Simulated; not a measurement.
# SiPH (singlet): one geometry, many settings at distance Si1–P2 = 1.558 Å

What do other methods and options give for SiPH (singlet) at this geometry, and how long do they take?

Computed with an electronic-structure code, Gaussian basis. Level: the settings change from run to run.

19 further runs of the same task are left out: 1 for a known fault of the program, 15 that didn't finish, 3 set aside as unsound or not needed.

## Step 1: The geometry

The geometry derives from a PBE0/def2-TZVP stationary point (not a proven minimum). One bond is set to the value named and the two fragments are kept rigid.

3 atoms, charge 0, spin multiplicity 1.

Atoms are counted from 1 here; the program's logs count them from 0.

Bond lengths: Si1–P2 1.558 Å, Si1–H3 1.483 Å. Angles: P2–Si1–H3 180.0°.

## Step 2: CISDT/6-31G

Contents of in.yaml:

```yaml
crystal:
  periodic: [false, false, false]
  atoms:
    - {symbol: Si, position_ang: [0.000000, 0.000000, 0.025000]}
    - {symbol: P, position_ang: [0.000000, 0.000000, -1.533000]}
    - {symbol: H, position_ang: [0.000000, 0.000000, 1.508000]}
basis:
  gaussian: {orbitals: 6-31G, fitting: {mean_field: def2-universal-jkfit}}
correlation: {active_space: {ras: {orbitals: [5, 0, 13], electrons: 10, max_holes: 3, max_particles: 3}, fixed_orbitals: true}}
```

The run is started by

```sh
> dft run in.yaml --threads 1 --pin off --events-out ev --progress --plain --max-ram 2393MiB
```

The log of the run:

```text
Functional definition: HF
  name "HF"
  cite "Fock, Z. Phys. 61, 126 (1930) doi:10.1007/BF01340294"
  parent pbe
  exchange = exact_x
  correlation = 0
274 factors; integrals over basis functions are off by at most 6.7e-2 eV
mean field evaluation 1: about -17138.7706 eV, gradient 1.5e1 eV
mean field evaluation 2: about -17139.3487 eV, gradient 1.0e1 eV
mean field evaluation 4: about -17139.7486 eV, gradient 3.3e-1 eV
mean field evaluation 8: about -17139.7501 eV, gradient 1.9e-6 eV
mean field -17139.75008167 eV, -629.8741977615 hartree, gradient 1.9e-6 eV, S^2 0.000000; 0 other end points of the search recorded, 0 dependent functions left out
reference -17139.75008167 eV, -629.8741977615 hartree; 15, 15 occupied and 13, 13 virtual orbitals, 274 factors
state -17142.88169031 eV, -629.9892822563 hartree
Total energy: -17142.88169031 eV, -629.9892822563 hartree
```

Wall time 0.69 s (1 thread of Arm Neoverse V2, shared host).

From the report: 29,284 determinants.

## Step 3: CCSD on RHF/def2-SVPD

Contents of in.yaml:

```yaml
crystal:
  periodic: [false, false, false]
  atoms:
    - {symbol: Si, position_ang: [0.000000, 0.000000, 0.025000]}
    - {symbol: P, position_ang: [0.000000, 0.000000, -1.533000]}
    - {symbol: H, position_ang: [0.000000, 0.000000, 1.508000]}
basis:
  gaussian: {orbitals: def2-SVPD}
magnetization: {spin_polarized: false}
correlation: {method: ccsd, electrons: valence, diis_vectors: 2}
```

The command is unchanged.

The log of the run, shortened:

```text
Functional definition: HF
  name "HF"
  cite "Fock, Z. Phys. 61, 126 (1930) doi:10.1007/BF01340294"
  parent pbe
[...]
524 factors; integrals over basis functions are off by at most 1.2e-3 eV
[...]
mean field -17138.02624983 eV, -629.8108481100 hartree, gradient 1.0e-6 eV, S^2 0.000000; 0 other end points of the search recorded, 0 dependent functions left out
10 core orbitals not correlated: weight in the atoms' cores, before any rotation towards them, 1.000 or more for the frozen orbitals, at most 0.000 for the correlated occupied ones
reference -17138.02624983 eV, -629.8108481100 hartree; 5, 5 occupied and 41, 41 virtual orbitals, 524 factors
second order -5.34498561 eV of doubles, -0.00000000 eV of singles
cycle   1  -5.80680889 eV  change   -4.6e-1 eV  update   7.3e-2
[...]
cycle  11  -6.05937079 eV  change    1.7e-6 eV  update   8.8e-6
Total energy: -17144.08562062 eV, -630.0335258793 hartree
```

It took 0.48 s on 1 thread of Arm Neoverse V2, shared host.

From the report: correlation -6.0594 eV; T1 0.017; largest double amplitude 0.06.

## Step 4: CCSD(T) on RHF/aug-cc-pVDZ

Edit in.yaml of step 3 so:

```diff
@@ -7,4 +7,5 @@
 basis:
-  gaussian: {orbitals: def2-SVPD}
+  gaussian: {orbitals: aug-cc-pVDZ}
 magnetization: {spin_polarized: false}
-correlation: {method: ccsd, electrons: valence, diis_vectors: 2}
+correlation: {method: ccsd_t, electrons: outside_noble_gas}
+scf: {lower_state_search: off}
```

Launched as before.

The log of the run, shortened:

```text
Functional definition: HF
  name "HF"
  cite "Fock, Z. Phys. 61, 126 (1930) doi:10.1007/BF01340294"
  parent pbe
[...]
643 factors; integrals over basis functions are off by at most 1.1e-3 eV
[...]
mean field -17143.28327995 eV, -630.0040404033 hartree, gradient 1.5e-6 eV, S^2 0.000000; 0 other end points of the search recorded, 0 dependent functions left out
10 core orbitals not correlated: weight in the atoms' cores, before any rotation towards them, 1.000 or more for the frozen orbitals, at most 0.000 for the correlated occupied ones
reference -17143.28327995 eV, -630.0040404033 hartree; 5, 5 occupied and 48, 48 virtual orbitals, 643 factors
second order -5.28506239 eV of doubles, -0.00000000 eV of singles
cycle   1  -5.73956963 eV  change   -4.5e-1 eV  update   7.3e-2
[...]
cycle  10  -5.98803662 eV  change    4.3e-6 eV  update   4.3e-6
perturbative correction -0.27581521 eV, -0.0101360219 hartree
Total energy: -17149.54713178 eV, -630.2342327122 hartree
Checks for a lower state left out: stability, starts, cluster_reference, orbital_swaps, neighbouring_geometries, increment
```

Run time: 0.66 s. Hardware: 1 thread of Arm Neoverse V2, shared host.

From the report: correlation -6.2639 eV; T1 0.017; largest double amplitude 0.03.

## Step 5: CISD/def2-SVPD

Contents of in.yaml:

```yaml
crystal:
  periodic: [false, false, false]
  atoms:
    - {symbol: Si, position_ang: [0.000000, 0.000000, 0.025000]}
    - {symbol: P, position_ang: [0.000000, 0.000000, -1.533000]}
    - {symbol: H, position_ang: [0.000000, 0.000000, 1.508000]}
basis:
  gaussian: {orbitals: def2-SVPD}
hamiltonian: {pseudopotentials: {relativity: scalar}}
correlation: {active_space: {ras: {orbitals: [5, 0, 41], electrons: 10, max_holes: 2, max_particles: 2}, fixed_orbitals: true}}
scf: {lower_state_search: full}
output: {forces: true}
```

Same command.

The log of the run, shortened:

```text
Functional definition: HF
  name "HF"
  cite "Fock, Z. Phys. 61, 126 (1930) doi:10.1007/BF01340294"
  parent pbe
[...]
524 factors; integrals over basis functions are off by at most 1.2e-3 eV
[...]
mean field -17172.82185763 eV, -631.0895631111 hartree, gradient 1.0e-6 eV, S^2 0.000000; 0 other end points of the search recorded, 0 dependent functions left out
reference -17172.82185763 eV, -631.0895631111 hartree; 15, 15 occupied and 41, 41 virtual orbitals, 524 factors
state -17178.39193750 eV, -631.2942597709 hartree
[...]
Total energy: -17178.39193750 eV, -631.2942597709 hartree
Relativity: scalar
Atom 0 at     0.000000     0.000000     0.025000 Å, force    -0.000000    -0.000000    31.317499 eV/Å
Atom 1 at     0.000000     0.000000    -1.533000 Å, force    -0.000000     0.000000   -31.167724 eV/Å
Atom 2 at     0.000000     0.000000     1.508000 Å, force     0.000000    -0.000000    -0.149775 eV/Å
Dipole moment:    -0.000000     0.000000     0.539739 e Å
```

Wall time 1.8 s (1 thread of Arm Neoverse V2, shared host).

From the report: 15,968 determinants.

## Step 6: CCSD on UHF/6-31G

Contents of in.yaml:

```yaml
crystal:
  periodic: [false, false, false]
  atoms:
    - {symbol: Si, position_ang: [0.000000, 0.000000, 0.025000]}
    - {symbol: P, position_ang: [0.000000, 0.000000, -1.533000]}
    - {symbol: H, position_ang: [0.000000, 0.000000, 1.508000]}
basis:
  gaussian: {orbitals: 6-31G}
magnetization: {spin_polarized: true, initial_magnetization: 0}
correlation: {method: ccsd, electrons: outside_noble_gas}
accuracy: high
```

Same command.

The log of the run, shortened:

```text
Functional definition: HF
  name "HF"
  cite "Fock, Z. Phys. 61, 126 (1930) doi:10.1007/BF01340294"
  parent pbe
[...]
564 factors; integrals over basis functions are off by at most 3.3e-9 eV
[...]
mean field -17139.75044240 eV, -629.8742110180 hartree, gradient 2.1e-8 eV, S^2 0.000000; 2 other end points of the search recorded, 0 dependent functions left out
10 core orbitals not correlated: weight in the atoms' cores, before any rotation towards them, 1.000 or more for the frozen orbitals, at most 0.000 for the correlated occupied ones
reference -17139.75044240 eV, -629.8742110180 hartree; 5, 5 occupied and 13, 13 virtual orbitals, 564 factors
second order -2.85181612 eV of doubles, -0.00000000 eV of singles
cycle   1  -3.08028423 eV  change   -2.3e-1 eV  update   6.4e-2
[...]
cycle  19  -3.27238646 eV  change   3.2e-10 eV  update  6.0e-10
Total energy: -17143.02282886 eV, -629.9944690023 hartree
```

It took 0.57 s on 1 thread of Arm Neoverse V2, shared host.

From the report: ⟨S²⟩ of the determinant 0.000 (pure singlet: 0.00); correlation -3.2724 eV; T1 0.012; largest double amplitude 0.09.

## Step 7: BCCD on RHF/def2-TZVP

Contents of in.yaml:

```yaml
crystal:
  periodic: [false, false, false]
  atoms:
    - {symbol: Si, position_ang: [0.000000, 0.000000, 0.025000]}
    - {symbol: P, position_ang: [0.000000, 0.000000, -1.533000]}
    - {symbol: H, position_ang: [0.000000, 0.000000, 1.508000]}
basis:
  gaussian: {orbitals: def2-TZVP}
magnetization: {spin_polarized: false}
correlation: {method: bccd, electrons: outside_noble_gas}
scf: {lower_state_search: off}
output: {forces: true}
```

Same command.

The log of the run, shortened:

```text
Functional definition: HF
  name "HF"
  cite "Fock, Z. Phys. 61, 126 (1930) doi:10.1007/BF01340294"
  parent pbe
[...]
478 factors; integrals over basis functions are off by at most 9.6e-4 eV
[...]
mean field -17144.05012034 eV, -630.0322212680 hartree, gradient 1.5e-6 eV, S^2 0.000000; 0 other end points of the search recorded, 0 dependent functions left out
10 core orbitals not correlated: weight in the atoms' cores, before any rotation towards them, 1.000 or more for the frozen orbitals, at most 0.000 for the correlated occupied ones
reference -17144.05012034 eV, -630.0322212680 hartree; 5, 5 occupied and 65, 65 virtual orbitals, 478 factors
second order -6.28853989 eV of doubles, -0.00000000 eV of singles
cycle   1  -6.77292855 eV  change   -4.8e-1 eV  update   7.1e-2
[...]
cycle  10  -7.01414256 eV  change    5.9e-6 eV  update   5.3e-6
[...]
Total energy: -17151.06426290 eV, -630.2899862528 hartree
Atom 0 at     0.000000     0.000000     0.025000 Å, force     0.000000     0.000000    30.057680 eV/Å
Atom 1 at     0.000000     0.000000    -1.533000 Å, force     0.000000    -0.000000   -30.029299 eV/Å
Atom 2 at     0.000000     0.000000     1.508000 Å, force    -0.000000    -0.000000    -0.028381 eV/Å
Dipole moment:    -0.000000     0.000000     0.535510 e Å
Checks for a lower state left out: starts, cluster_reference, orbital_swaps, neighbouring_geometries, increment
```

Run time: 3.3 s. Hardware: 1 thread of Arm Neoverse V2, shared host; peak memory 0.25 GiB.

From the report: correlation -7.0141 eV; largest double amplitude 0.06.

## Step 8: NEVPT2(4,2)/6-31G

Contents of in.yaml:

```yaml
crystal:
  periodic: [false, false, false]
  atoms:
    - {symbol: Si, position_ang: [0.000000, 0.000000, 0.025000]}
    - {symbol: P, position_ang: [0.000000, 0.000000, -1.533000]}
    - {symbol: H, position_ang: [0.000000, 0.000000, 1.508000]}
basis:
  gaussian: {orbitals: 6-31G}
hamiltonian: {pseudopotentials: {relativity: scalar}}
correlation: {method: sc_nevpt2, electrons: all, active_space: {window: {electrons: 4, orbitals: 2}}}
```

Same command.

The log of the run:

```text
Functional definition: HF
  name "HF"
  cite "Fock, Z. Phys. 61, 126 (1930) doi:10.1007/BF01340294"
  parent pbe
  exchange = exact_x
  correlation = 0
318 factors; integrals over basis functions are off by at most 1.3e-4 eV
mean field evaluation 1: about -17173.5722 eV, gradient 1.5e1 eV
mean field evaluation 2: about -17173.5840 eV, gradient 1.5e1 eV
mean field evaluation 4: about -17174.5405 eV, gradient 1.3e0 eV
mean field evaluation 8: about -17174.5598 eV, gradient 1.2e-2 eV
mean field -17174.55979655 eV, -631.1534311883 hartree, gradient 2.1e-6 eV, S^2 0.000000; 0 other end points of the search recorded, 0 dependent functions left out
reference -17174.55979655 eV, -631.1534311883 hartree; 15, 15 occupied and 13, 13 virtual orbitals, 318 factors
state -17174.55979655 eV, -631.1534311883 hartree
state -17174.55979655 eV, -631.1534311883 hartree; corrected -17177.37308168 eV, -631.2568175102 hartree
WARN: 2 active orbitals are nearly empty or full. The corrections depend on them more than the energy does, and are more stable in an active space without them
Total energy: -17177.37308168 eV, -631.2568175102 hartree
Relativity: scalar
```

Wall time 0.3 s (1 thread of Arm Neoverse V2, shared host).

From the report: 1 determinant; active occupations 2.00, 2.00. The report marks this result as in doubt.

## Step 9: MP2 on RHF/6-31G

Contents of in.yaml:

```yaml
crystal:
  periodic: [false, false, false]
  atoms:
    - {symbol: Si, position_ang: [0.000000, 0.000000, 0.025000]}
    - {symbol: P, position_ang: [0.000000, 0.000000, -1.533000]}
    - {symbol: H, position_ang: [0.000000, 0.000000, 1.508000]}
basis:
  gaussian: {orbitals: 6-31G}
magnetization: {spin_polarized: false}
correlation: {method: mp2, electrons: all}
scf: {lower_state_search: full}
```

Launched as before.

The log of the run:

```text
Functional definition: HF
  name "HF"
  cite "Fock, Z. Phys. 61, 126 (1930) doi:10.1007/BF01340294"
  parent pbe
  exchange = exact_x
  correlation = 0
312 factors; integrals over basis functions are off by at most 1.3e-4 eV
mean field evaluation 1: about -17138.7582 eV, gradient 1.5e1 eV
mean field evaluation 2: about -17138.7700 eV, gradient 1.5e1 eV
mean field evaluation 4: about -17139.7309 eV, gradient 1.3e0 eV
mean field evaluation 8: about -17139.7503 eV, gradient 1.3e-2 eV
mean field -17139.75030399 eV, -629.8742059317 hartree, gradient 2.1e-6 eV, S^2 0.000000; 0 other end points of the search recorded, 0 dependent functions left out
reference -17139.75030399 eV, -629.8742059317 hartree; 15, 15 occupied and 13, 13 virtual orbitals, 312 factors
second order -3.04691062 eV of doubles, -0.00000000 eV of singles
Total energy: -17142.79721461 eV, -629.9861778317 hartree
```

Run time: 0.15 s. Hardware: 1 thread of Arm Neoverse V2, shared host.

## Step 10: MP2 on UHF/6-31G*

Contents of in.yaml:

```yaml
crystal:
  periodic: [false, false, false]
  atoms:
    - {symbol: Si, position_ang: [0.000000, 0.000000, 0.025000]}
    - {symbol: P, position_ang: [0.000000, 0.000000, -1.533000]}
    - {symbol: H, position_ang: [0.000000, 0.000000, 1.508000]}
basis:
  gaussian: {orbitals: "6-31G*"}
magnetization: {spin_polarized: true, initial_magnetization: 0}
correlation: {method: mp2, electrons: outside_noble_gas}
scf: {lower_state_search: off}
```

Launched as before.

The log of the run, shortened:

```text
Functional definition: HF
  name "HF"
  cite "Fock, Z. Phys. 61, 126 (1930) doi:10.1007/BF01340294"
  parent pbe
[...]
364 factors; integrals over basis functions are off by at most 1.2e-3 eV
[...]
mean field -17142.44622878 eV, -629.9732793402 hartree, gradient 4.1e-6 eV, S^2 0.000000; 0 other end points of the search recorded, 0 dependent functions left out
10 core orbitals not correlated: weight in the atoms' cores, before any rotation towards them, 1.000 or more for the frozen orbitals, at most 0.000 for the correlated occupied ones
reference -17142.44622878 eV, -629.9732793402 hartree; 5, 5 occupied and 25, 25 virtual orbitals, 364 factors
second order -4.69850277 eV of doubles, -0.00000000 eV of singles
Total energy: -17147.14473154 eV, -630.1459461321 hartree
Checks for a lower state left out: stability, starts, cluster_reference, orbital_swaps, neighbouring_geometries, increment
```

It took 0.18 s on 1 thread of Arm Neoverse V2, shared host.

From the report: ⟨S²⟩ of the determinant 0.000 (pure singlet: 0.00).

## Step 11: The runs in one table

Where basis and cores are those of an earlier FCI/6-31G run (-17143.1254 eV), and the state is the same kind, the miss against it is given. † marks a result that the program doubts.

| level | correlated | functions | energy (eV) | from FCI (meV) | time |
| --- | --- | --- | --- | --- | --- |
| CISDT/6-31G | outside noble gas | 28 | -17142.8817 | 243.7 | 0.69 s |
| CCSD on RHF/def2-SVPD | valence | 56 | -17144.0856 |  | 0.48 s |
| CCSD(T) on RHF/aug-cc-pVDZ | outside noble gas | 63 | -17149.5471 |  | 0.66 s |
| CISD/def2-SVPD (relativity set) | outside noble gas | 56 | -17178.3919 |  | 1.8 s |
| CCSD on UHF/6-31G | outside noble gas | 28 | -17143.0228 | 102.6 | 0.57 s |
| BCCD on RHF/def2-TZVP | outside noble gas | 80 | -17151.0643 |  | 3.3 s |
| NEVPT2(4,2)/6-31G (relativity set) † | all | 28 | -17177.3731 |  | 0.3 s |
| MP2 on RHF/6-31G | all | 28 | -17142.7972 |  | 0.15 s |
| MP2 on UHF/6-31G* | outside noble gas | 40 | -17147.1447 |  | 0.18 s |

## Step 12: What came out

```
quantity                         value
    runs                             9
quickest      MP2 on RHF/6-31G, 0.15 s
 slowest  BCCD on RHF/def2-TZVP, 3.3 s
```

**Reading.** Total energies in different bases, with other cores or another treatment of relativity can't be set against each other. BCCD on RHF/def2-TZVP took 22 times as long as MP2 on RHF/6-31G; the jobs differ in more than the method. Among the correlated runs with a miss given, it spans +103 to +244 meV.
